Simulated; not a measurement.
# AlH4+ (triplet): PBE, r2SCAN, PBE0, B3LYP, wB97M-V, B2PLYP over vertical spin and charge gaps, aug-cc-pVDZ, part 2 of 3

Gaussian basis; aug-cc-pVDZ, all electrons in the functionals, frozen cores in the correlation of double hybrids and RPA. Earlier steps stand in the parts before.

## 14. PBE0, charge 0, quartet

The input, in.yaml:

```yaml
crystal:
  periodic: [false, false, false]
  atoms:
    - {symbol: Al, position_ang: [0.000000, 0.000000, 0.000000]}
    - {symbol: H, position_ang: [0.621180, 1.410429, 0.625916]}
    - {symbol: H, position_ang: [-0.624953, -1.407416, 0.628935]}
    - {symbol: H, position_ang: [-0.629895, 1.403521, -0.632699]}
    - {symbol: H, position_ang: [0.633669, -1.406534, -0.622152]}
basis:
  gaussian: {orbitals: aug-cc-pVDZ}
magnetization: {spin_polarized: true, initial_magnetization: 3}
hamiltonian: {xc: {name: PBE0}}
output: {forces: true, orbitals: {seedname: orbitals}}
```

On the command line:

```console
$ dft run in.yaml --threads 1 --pin off --events-out ev --progress --plain --max-ram 4160MiB --backend cpu
```

The program printed:

```text
Functional definition: PBE0
  name "PBE0"
  cite "Adamo & Barone, J. Chem. Phys. 110, 6158 (1999) doi:10.1063/1.478522"
  cite "Perdew, Burke & Ernzerhof, Phys. Rev. Lett. 77, 3865 (1996) doi:10.1103/PhysRevLett.77.3865"
  parent pbe
  parameter a = 0.25
  parameter kappa = 0.804
  parameter beta = 0.06672455060314922
  exchange = (1 - a)*pbe_x(kappa = kappa, mu = beta*pi^2/3) + a*exact_x
  correlation = pbe_c(beta = beta)
605 factors; integrals over basis functions are off by at most 1.6e-3 eV
mean field evaluation 1: about -6649.7949 eV, gradient 5.5e0 eV
mean field evaluation 2: about -6650.1103 eV, gradient 1.1e0 eV
mean field evaluation 4: about -6650.1380 eV, gradient 2.4e-1 eV
mean field evaluation 8: about -6650.1389 eV, gradient 2.6e-3 eV
mean field evaluation 16: about -6650.1389 eV, gradient 2.2e-5 eV
mean field evaluation 32: about -6650.1389 eV, gradient 4.2e-6 eV
mean field -6650.13892618 eV, -244.3880979109 hartree, gradient 4.2e-6 eV, S^2 3.761912; 2 other end points of the search recorded, 0 dependent functions left out
the calculation of the forces begins
reference -6650.13898691 eV, -244.3881001430 hartree; 10, 7 occupied and 53, 56 virtual orbitals, 605 factors
Total energy: -6650.13898691 eV, -244.3881001430 hartree
Atom 0 at     0.000000     0.000000     0.000000 Å, force     0.000000    -0.000001     0.000000 eV/Å
Atom 1 at     0.621180     1.410429     0.625916 Å, force    -0.222456     1.710405    -0.222589 eV/Å
Atom 2 at    -0.624953    -1.407416     0.628935 Å, force     0.223766    -1.711450    -0.213031 eV/Å
Atom 3 at    -0.629895     1.403521    -0.632699 Å, force     0.211854     1.712803     0.214338 eV/Å
Atom 4 at     0.633669    -1.406534    -0.622152 Å, force    -0.213164    -1.711756     0.221283 eV/Å
Dipole moment:    -0.000000     0.000000    -0.000000 e Å
```

Wall time 2.5 s (1 thread of AMD EPYC 7R13, shared host); peak memory 0.25 GiB.

From the report: ⟨S²⟩ of the determinant 3.762 (pure quartet: 3.75).

From charge 1, triplet: -4928.4 meV.

## 15. PBE0, charge 1, singlet

Changes to in.yaml since step 14:

```diff
@@ -10,3 +10,4 @@
   gaussian: {orbitals: aug-cc-pVDZ}
-magnetization: {spin_polarized: true, initial_magnetization: 3}
+total_charge: 1
+magnetization: {spin_polarized: true, initial_magnetization: 0}
 hamiltonian: {xc: {name: PBE0}}
```

Launched as before.

The program printed:

```text
Functional definition: PBE0
  name "PBE0"
  cite "Adamo & Barone, J. Chem. Phys. 110, 6158 (1999) doi:10.1063/1.478522"
  cite "Perdew, Burke & Ernzerhof, Phys. Rev. Lett. 77, 3865 (1996) doi:10.1103/PhysRevLett.77.3865"
  parent pbe
  parameter a = 0.25
  parameter kappa = 0.804
  parameter beta = 0.06672455060314922
  exchange = (1 - a)*pbe_x(kappa = kappa, mu = beta*pi^2/3) + a*exact_x
  correlation = pbe_c(beta = beta)
605 factors; integrals over basis functions are off by at most 1.6e-3 eV
mean field evaluation 1: about -6639.1317 eV, gradient 1.4e1 eV
mean field evaluation 2: about -6630.6642 eV, gradient 3.0e1 eV
mean field evaluation 4: about -6639.3456 eV, gradient 1.3e1 eV
mean field evaluation 8: about -6639.8159 eV, gradient 1.2e1 eV
mean field evaluation 16: about -6645.2130 eV, gradient 5.8e-1 eV
mean field evaluation 32: about -6645.2079 eV, gradient 7.3e-1 eV
mean field evaluation 64: about -6645.2186 eV, gradient 4.4e-6 eV
mean field -6645.21863237 eV, -244.2072804485 hartree, gradient 8.1e-6 eV, S^2 1.021910; 5 other end points of the search recorded, 0 dependent functions left out
the calculation of the forces begins
reference -6645.21865568 eV, -244.2072813052 hartree; 8, 8 occupied and 55, 55 virtual orbitals, 605 factors
Total energy: -6645.21865568 eV, -244.2072813052 hartree
Atom 0 at     0.000000     0.000000     0.000000 Å, force     0.000000    -0.000001     0.000000 eV/Å
Atom 1 at     0.621180     1.410429     0.625916 Å, force     0.078494     0.108199     0.079043 eV/Å
Atom 2 at    -0.624953    -1.407416     0.628935 Å, force    -0.078969    -0.107819     0.079088 eV/Å
Atom 3 at    -0.629895     1.403521    -0.632699 Å, force    -0.079162     0.107329    -0.079563 eV/Å
Atom 4 at     0.633669    -1.406534    -0.622152 Å, force     0.079637    -0.107708    -0.078569 eV/Å
Dipole moment:    -0.000000     0.000000    -0.000000 e Å
```

Wall time 4.2 s (1 thread of AMD EPYC 7R13, shared host); peak memory 0.25 GiB.

From the report: ⟨S²⟩ of the determinant 1.022 (pure singlet: 0.00). The determinant is far from a pure spin state, so its energy mixes those of several spin states (harmless only where they are near-degenerate, as at dissociation).

From charge 1, triplet: -8.1 meV.

The fields below are evaluated on a grid from the run's orbitals.

Frontier orbitals at PBE0/aug-cc-pVDZ (alpha spin), with the share of their density that lies nearest to each atom:

| orbital | energy (eV) | lies on |
| --- | --- | --- |
| HOMO | -15.10 | H2, H4 about 43 % each; Al1 12 % |
| LUMO | -10.85 | H3, H5 about 39 % each; Al1 18 % |

ELF in a plane through or near 3 of the atoms.

Ten even steps from ' ' (0.00) to '@' (1.00):
```
                                                        
                                                        
                                                        
                              ::--====--..              
                            --##@@@@@@@@%%**::          
                            ++@@@@@@@@@@@@@@++..        
                ....::......**@@@@@@@@@@@@@@%%--        
              ..::--==--..  ::%%@@@@@@@@@@@@%%--        
              ::==****--  ----..**@@@@@@@@##==..        
            ..--++****::::%%%%::::##%%##++::            
            ..--++****::::%%%%::::##%%##++::            
              ::==****--  ----..**@@@@@@@@##==..        
              ..::--==--..  --##@@@@@@@@@@@@%%--        
                ....::......**@@@@@@@@@@@@@@%%--        
                            ++@@@@@@@@@@@@@@++..        
                            --##@@@@@@@@%%**::          
                              ::--====--..              
                                                        
                                                        
                                                        
```
The map spans 8.0 Å across and 7.0 Å up, centred on the molecule. Atoms in the plane (x, y in Å): Al1 (0.0, 0.0), H3 (1.4, 0.9), H5 (1.4, -0.9).

On the surface of density 0.002 e/bohr³ the electrostatic potential runs from 5.62 to 8.55 V.

The spin density lies nearest to H2, H4 about 23 % each; H3, H5 about 23 % each (beta excess); Al1 9 % (both signs).

## 16. PBE0, charge 1, quintet

Changes to in.yaml since step 15:

```diff
@@ -11,3 +11,3 @@
 total_charge: 1
-magnetization: {spin_polarized: true, initial_magnetization: 0}
+magnetization: {spin_polarized: true, initial_magnetization: 4}
 hamiltonian: {xc: {name: PBE0}}
```

Launched as before.

The program printed:

```text
Functional definition: PBE0
  name "PBE0"
  cite "Adamo & Barone, J. Chem. Phys. 110, 6158 (1999) doi:10.1063/1.478522"
  cite "Perdew, Burke & Ernzerhof, Phys. Rev. Lett. 77, 3865 (1996) doi:10.1103/PhysRevLett.77.3865"
  parent pbe
  parameter a = 0.25
  parameter kappa = 0.804
  parameter beta = 0.06672455060314922
  exchange = (1 - a)*pbe_x(kappa = kappa, mu = beta*pi^2/3) + a*exact_x
  correlation = pbe_c(beta = beta)
605 factors; integrals over basis functions are off by at most 1.6e-3 eV
mean field evaluation 1: about -6637.9930 eV, gradient 4.1e0 eV
mean field evaluation 2: about -6638.1803 eV, gradient 8.0e-1 eV
mean field evaluation 4: about -6638.1882 eV, gradient 2.3e-1 eV
mean field evaluation 8: about -6638.1891 eV, gradient 2.7e-3 eV
mean field evaluation 16: about -6638.0566 eV, gradient 8.7e-1 eV
mean field -6638.18911487 eV, -243.9489504453 hartree, gradient 1.9e-5 eV, S^2 6.004919; 1 other end points of the search recorded, 0 dependent functions left out
the calculation of the forces begins
reference -6638.18916621 eV, -243.9489523322 hartree; 10, 6 occupied and 53, 57 virtual orbitals, 605 factors
Total energy: -6638.18916621 eV, -243.9489523322 hartree
Atom 0 at     0.000000     0.000000     0.000000 Å, force    -0.000000     0.000012    -0.000000 eV/Å
Atom 1 at     0.621180     1.410429     0.625916 Å, force     0.905083     2.401322     0.912228 eV/Å
Atom 2 at    -0.624953    -1.407416     0.628935 Å, force    -0.910593    -2.396932     0.918295 eV/Å
Atom 3 at    -0.629895     1.403521    -0.632699 Å, force    -0.919926     2.391244    -0.923780 eV/Å
Atom 4 at     0.633669    -1.406534    -0.622152 Å, force     0.925436    -2.395645    -0.906742 eV/Å
Dipole moment:     0.000000    -0.000002     0.000000 e Å
```

Run time: 1.5 s. Hardware: 1 thread of AMD EPYC 7R13, shared host; peak memory 0.25 GiB.

From the report: ⟨S²⟩ of the determinant 6.005 (pure quintet: 6.00).

From charge 1, triplet: +7021.4 meV.

## 17. B3LYP, charge 1, triplet

Changes to in.yaml since step 16:

```diff
@@ -11,4 +11,3 @@
 total_charge: 1
-magnetization: {spin_polarized: true, initial_magnetization: 4}
-hamiltonian: {xc: {name: PBE0}}
-output: {forces: true, orbitals: {seedname: orbitals}}
+magnetization: {spin_polarized: true, initial_magnetization: 2}
+hamiltonian: {xc: {name: B3LYP}}
```

The command is unchanged.

The program printed, shortened:

```text
Functional definition: B3LYP
  name "B3LYP"
  cite "Stephens, Devlin, Chabalowski & Frisch, J. Phys. Chem. 98, 11623 (1994) doi:10.1021/j100096a001"
  cite "Becke, Phys. Rev. A 38, 3098 (1988) doi:10.1103/PhysRevA.38.3098"
  cite "Lee, Yang & Parr, Phys. Rev. B 37, 785 (1988) doi:10.1103/PhysRevB.37.785"
  cite "Vosko, Wilk & Nusair, Can. J. Phys. 58, 1200 (1980) doi:10.1139/p80-159"
[...]
611 factors; their error is unknown
[...]
mean field -6649.24054706 eV, -244.3550830874 hartree, gradient 9.9e-6 eV, S^2 2.011382; 0 other end points of the search recorded, 0 dependent functions left out
reference -6649.24075865 eV, -244.3550908630 hartree; 9, 7 occupied and 54, 56 virtual orbitals, 611 factors
Total energy: -6649.24075865 eV, -244.3550908630 hartree
```

Wall time 1.3 s (1 thread of AMD EPYC 7R13, shared host).

From the report: ⟨S²⟩ of the determinant 2.011 (pure triplet: 2.00).

## 18. B3LYP, charge 0, doublet

Changes to in.yaml since step 17:

```diff
@@ -10,4 +10,3 @@
   gaussian: {orbitals: aug-cc-pVDZ}
-total_charge: 1
-magnetization: {spin_polarized: true, initial_magnetization: 2}
+magnetization: {spin_polarized: true, initial_magnetization: 1}
 hamiltonian: {xc: {name: B3LYP}}
```

The command is unchanged.

The program printed, shortened:

```text
Functional definition: B3LYP
  name "B3LYP"
  cite "Stephens, Devlin, Chabalowski & Frisch, J. Phys. Chem. 98, 11623 (1994) doi:10.1021/j100096a001"
  cite "Becke, Phys. Rev. A 38, 3098 (1988) doi:10.1103/PhysRevA.38.3098"
  cite "Lee, Yang & Parr, Phys. Rev. B 37, 785 (1988) doi:10.1103/PhysRevB.37.785"
  cite "Vosko, Wilk & Nusair, Can. J. Phys. 58, 1200 (1980) doi:10.1139/p80-159"
[...]
611 factors; their error is unknown
[...]
mean field -6658.05269617 eV, -244.6789235942 hartree, gradient 1.3e-5 eV, S^2 0.767255; 5 other end points of the search recorded, 0 dependent functions left out
reference -6658.05296073 eV, -244.6789333164 hartree; 9, 8 occupied and 54, 55 virtual orbitals, 611 factors
Total energy: -6658.05296073 eV, -244.6789333164 hartree
```

Wall time 3.8 s (1 thread of AMD EPYC 7R13, shared host); peak memory 0.25 GiB.

From the report: ⟨S²⟩ of the determinant 0.767 (pure doublet: 0.75).

From charge 1, triplet: -8812.2 meV.

## 19. B3LYP, charge 0, quartet

Changes to in.yaml since step 18:

```diff
@@ -10,3 +10,3 @@
   gaussian: {orbitals: aug-cc-pVDZ}
-magnetization: {spin_polarized: true, initial_magnetization: 1}
+magnetization: {spin_polarized: true, initial_magnetization: 3}
 hamiltonian: {xc: {name: B3LYP}}
```

Launched as before.

The program printed, shortened:

```text
Functional definition: B3LYP
  name "B3LYP"
  cite "Stephens, Devlin, Chabalowski & Frisch, J. Phys. Chem. 98, 11623 (1994) doi:10.1021/j100096a001"
  cite "Becke, Phys. Rev. A 38, 3098 (1988) doi:10.1103/PhysRevA.38.3098"
  cite "Lee, Yang & Parr, Phys. Rev. B 37, 785 (1988) doi:10.1103/PhysRevB.37.785"
  cite "Vosko, Wilk & Nusair, Can. J. Phys. 58, 1200 (1980) doi:10.1139/p80-159"
[...]
611 factors; their error is unknown
[...]
mean field -6654.15526571 eV, -244.5356956666 hartree, gradient 5.6e-6 eV, S^2 3.759948; 6 other end points of the search recorded, 0 dependent functions left out
reference -6654.15558377 eV, -244.5357073547 hartree; 10, 7 occupied and 53, 56 virtual orbitals, 611 factors
Total energy: -6654.15558377 eV, -244.5357073547 hartree
```

Wall time 6.5 s (1 thread of AMD EPYC 7R13, shared host); peak memory 0.25 GiB.

From the report: ⟨S²⟩ of the determinant 3.760 (pure quartet: 3.75).

From charge 1, triplet: -4914.8 meV.

## 20. B3LYP, charge 1, singlet

Changes to in.yaml since step 19:

```diff
@@ -10,3 +10,4 @@
   gaussian: {orbitals: aug-cc-pVDZ}
-magnetization: {spin_polarized: true, initial_magnetization: 3}
+total_charge: 1
+magnetization: {spin_polarized: true, initial_magnetization: 0}
 hamiltonian: {xc: {name: B3LYP}}
```

Same command.

The program printed, shortened:

```text
Functional definition: B3LYP
  name "B3LYP"
  cite "Stephens, Devlin, Chabalowski & Frisch, J. Phys. Chem. 98, 11623 (1994) doi:10.1021/j100096a001"
  cite "Becke, Phys. Rev. A 38, 3098 (1988) doi:10.1103/PhysRevA.38.3098"
  cite "Lee, Yang & Parr, Phys. Rev. B 37, 785 (1988) doi:10.1103/PhysRevB.37.785"
  cite "Vosko, Wilk & Nusair, Can. J. Phys. 58, 1200 (1980) doi:10.1139/p80-159"
[...]
611 factors; their error is unknown
[...]
mean field -6649.25641140 eV, -244.3556660911 hartree, gradient 7.0e-5 eV, S^2 1.019620; 5 other end points of the search recorded, 0 dependent functions left out
reference -6649.25662149 eV, -244.3556738118 hartree; 8, 8 occupied and 55, 55 virtual orbitals, 611 factors
Total energy: -6649.25662149 eV, -244.3556738118 hartree
```

Wall time 4 s (1 thread of AMD EPYC 7R13, shared host); peak memory 0.25 GiB.

From the report: ⟨S²⟩ of the determinant 1.020 (pure singlet: 0.00). The determinant is far from a pure spin state, so its energy mixes those of several spin states (harmless only where they are near-degenerate, as at dissociation).

From charge 1, triplet: -15.9 meV.

## 21. B3LYP, charge 1, quintet

Changes to in.yaml since step 20:

```diff
@@ -11,3 +11,3 @@
 total_charge: 1
-magnetization: {spin_polarized: true, initial_magnetization: 0}
+magnetization: {spin_polarized: true, initial_magnetization: 4}
 hamiltonian: {xc: {name: B3LYP}}
```

The command is unchanged.

The program printed, shortened:

```text
Functional definition: B3LYP
  name "B3LYP"
  cite "Stephens, Devlin, Chabalowski & Frisch, J. Phys. Chem. 98, 11623 (1994) doi:10.1021/j100096a001"
  cite "Becke, Phys. Rev. A 38, 3098 (1988) doi:10.1103/PhysRevA.38.3098"
  cite "Lee, Yang & Parr, Phys. Rev. B 37, 785 (1988) doi:10.1103/PhysRevB.37.785"
  cite "Vosko, Wilk & Nusair, Can. J. Phys. 58, 1200 (1980) doi:10.1139/p80-159"
[...]
611 factors; their error is unknown
[...]
mean field -6642.04931306 eV, -244.0908101124 hartree, gradient 3.1e-5 eV, S^2 6.004688; 1 other end points of the search recorded, 0 dependent functions left out
reference -6642.04959348 eV, -244.0908204174 hartree; 10, 6 occupied and 53, 57 virtual orbitals, 611 factors
Total energy: -6642.04959348 eV, -244.0908204174 hartree
```

Wall time 1.3 s (1 thread of AMD EPYC 7R13, shared host); peak memory 0.25 GiB.

From the report: ⟨S²⟩ of the determinant 6.005 (pure quintet: 6.00).

From charge 1, triplet: +7191.2 meV.

## 22. wB97M-V, charge 1, triplet

Changes to in.yaml since step 21:

```diff
@@ -11,3 +11,4 @@
 total_charge: 1
-magnetization: {spin_polarized: true, initial_magnetization: 4}
-hamiltonian: {xc: {name: B3LYP}}
+magnetization: {spin_polarized: true, initial_magnetization: 2}
+hamiltonian: {xc: {name: wB97M-V}}
+output: {orbitals: {seedname: orbitals}}
```

Same command.

The program printed, shortened:

```text
Functional definition: wB97M-V
  name "wB97M-V"
  cite "Mardirossian & Head-Gordon, J. Chem. Phys. 144, 214110 (2016) doi:10.1063/1.4952647"
  cite "Becke, J. Chem. Phys. 107, 8554 (1997) doi:10.1063/1.475007"
  cite "Vydrov & Van Voorhis, J. Chem. Phys. 133, 244103 (2010) doi:10.1063/1.3521275"
  # Of w^i u^j: cxij and so on, Table III.
[...]
  gx(w, u) = 1 - cx + cx01*u + cx10*w
[...]
      + integral(e_c_pw_mod_opposite_spin*gos(b97_w_opposite, b97_u_opposite)) + vv10(b, c)
603 factors; their error is unknown
287 factors; integrals over basis functions are off by at most 5.2e-6 eV
[...]
mean field -6647.24267670 eV, -244.2816627060 hartree, gradient 6.7e-5 eV, S^2 2.010006; 0 other end points of the search recorded, 0 dependent functions left out
reference -6647.24271271 eV, -244.2816640291 hartree; 9, 7 occupied and 54, 56 virtual orbitals, 603 factors
Total energy: -6647.24271271 eV, -244.2816640291 hartree
```

It took 3.7 s on 1 thread of AMD EPYC 7R13, shared host; peak memory 0.25 GiB.

From the report: ⟨S²⟩ of the determinant 2.010 (pure triplet: 2.00).

## 23. wB97M-V, charge 0, doublet

Changes to in.yaml since step 22:

```diff
@@ -10,4 +10,3 @@
   gaussian: {orbitals: aug-cc-pVDZ}
-total_charge: 1
-magnetization: {spin_polarized: true, initial_magnetization: 2}
+magnetization: {spin_polarized: true, initial_magnetization: 1}
 hamiltonian: {xc: {name: wB97M-V}}
```

Same command.

The program printed, shortened:

```text
Functional definition: wB97M-V
  name "wB97M-V"
  cite "Mardirossian & Head-Gordon, J. Chem. Phys. 144, 214110 (2016) doi:10.1063/1.4952647"
  cite "Becke, J. Chem. Phys. 107, 8554 (1997) doi:10.1063/1.475007"
  cite "Vydrov & Van Voorhis, J. Chem. Phys. 133, 244103 (2010) doi:10.1063/1.3521275"
  # Of w^i u^j: cxij and so on, Table III.
[...]
  gx(w, u) = 1 - cx + cx01*u + cx10*w
[...]
      + integral(e_c_pw_mod_opposite_spin*gos(b97_w_opposite, b97_u_opposite)) + vv10(b, c)
603 factors; their error is unknown
287 factors; integrals over basis functions are off by at most 5.2e-6 eV
[...]
mean field -6655.90423828 eV, -244.5999692229 hartree, gradient 6.8e-6 eV, S^2 0.756968; 1 other end points of the search recorded, 0 dependent functions left out
reference -6655.90430161 eV, -244.5999715501 hartree; 9, 8 occupied and 54, 55 virtual orbitals, 603 factors
Total energy: -6655.90430161 eV, -244.5999715501 hartree
```

Wall time 18 s (1 thread of AMD EPYC 7R13, shared host); peak memory 0.29 GiB.

From the report: ⟨S²⟩ of the determinant 0.757 (pure doublet: 0.75).

From charge 1, triplet: -8661.6 meV.

## 24. wB97M-V, charge 0, quartet

Changes to in.yaml since step 23:

```diff
@@ -10,4 +10,4 @@
   gaussian: {orbitals: aug-cc-pVDZ}
-magnetization: {spin_polarized: true, initial_magnetization: 1}
+magnetization: {spin_polarized: true, initial_magnetization: 3}
 hamiltonian: {xc: {name: wB97M-V}}
-output: {orbitals: {seedname: orbitals}}
+output: {forces: true, orbitals: {seedname: orbitals}}
```

Same command.

The program printed:

```text
Functional definition: wB97M-V
  name "wB97M-V"
  cite "Mardirossian & Head-Gordon, J. Chem. Phys. 144, 214110 (2016) doi:10.1063/1.4952647"
  cite "Becke, J. Chem. Phys. 107, 8554 (1997) doi:10.1063/1.475007"
  cite "Vydrov & Van Voorhis, J. Chem. Phys. 133, 244103 (2010) doi:10.1063/1.3521275"
  # Of w^i u^j: cxij and so on, Table III.
  parameter omega = 0.3/bohr
  parameter cx = 0.15
  parameter cx01 = 1.007
  parameter cx10 = 0.259
  parameter css00 = 0.443
  parameter css04 = -1.437
  parameter css10 = -4.535
  parameter css20 = -3.390
  parameter css43 = 4.278
  parameter cos00 = 1.000
  parameter cos10 = 1.358
  parameter cos20 = 2.924
  parameter cos21 = -8.812
  parameter cos60 = -1.390
  parameter cos61 = 9.142
  parameter b = 6.0
  parameter c = 0.01
  gx(w, u) = 1 - cx + cx01*u + cx10*w
  gss(w, u) = css00 + css04*u^4 + css10*w + css20*w^2 + css43*w^4*u^3
  gos(w, u) = cos00 + cos10*w + (cos20 + cos21*u)*w^2 + (cos60 + cos61*u)*w^6
  exchange = spin_sum(e_x_unif_sr(omega)*gx(b97_w, b97_u_x)) + cx*exact_x_sr(omega) + exact_x_lr(omega)
  correlation = spin_sum(e_c_pw_mod_same_spin*gss(b97_w, b97_u_same))
      + integral(e_c_pw_mod_opposite_spin*gos(b97_w_opposite, b97_u_opposite)) + vv10(b, c)
605 factors; integrals over basis functions are off by at most 1.6e-3 eV
287 factors; integrals over basis functions are off by at most 5.2e-6 eV
mean field evaluation 1: about -6651.6250 eV, gradient 5.4e0 eV
mean field evaluation 2: about -6651.9240 eV, gradient 1.1e0 eV
mean field evaluation 4: about -6651.9578 eV, gradient 3.5e-1 eV
mean field evaluation 8: about -6651.9656 eV, gradient 2.6e-2 eV
mean field evaluation 16: about -6651.9657 eV, gradient 3.0e-5 eV
mean field evaluation 32: about -6651.8379 eV, gradient 1.3e0 eV
mean field -6651.96568832 eV, -244.4552301814 hartree, gradient 7.1e-6 eV, S^2 3.758859; 4 other end points of the search recorded, 0 dependent functions left out
the calculation of the forces begins
reference -6651.96576400 eV, -244.4552329627 hartree; 10, 7 occupied and 53, 56 virtual orbitals, 605 factors
Total energy: -6651.96576400 eV, -244.4552329627 hartree
Atom 0 at     0.000000     0.000000     0.000000 Å, force     0.000000    -0.000001     0.000000 eV/Å
Atom 1 at     0.621180     1.410429     0.625916 Å, force    -0.238856     1.741201    -0.239067 eV/Å
Atom 2 at    -0.624953    -1.407416     0.628935 Å, force     0.240264    -1.742326    -0.229261 eV/Å
Atom 3 at    -0.629895     1.403521    -0.632699 Å, force     0.228063     1.743780     0.230666 eV/Å
Atom 4 at     0.633669    -1.406534    -0.622152 Å, force    -0.229471    -1.742655     0.237662 eV/Å
Dipole moment:    -0.000000     0.000000    -0.000000 e Å
```

It took 8 s on 1 thread of AMD EPYC 7R13, shared host; peak memory 0.26 GiB.

From the report: ⟨S²⟩ of the determinant 3.759 (pure quartet: 3.75).

From charge 1, triplet: -4723.1 meV.

(Part 2 of 3 ends here.)
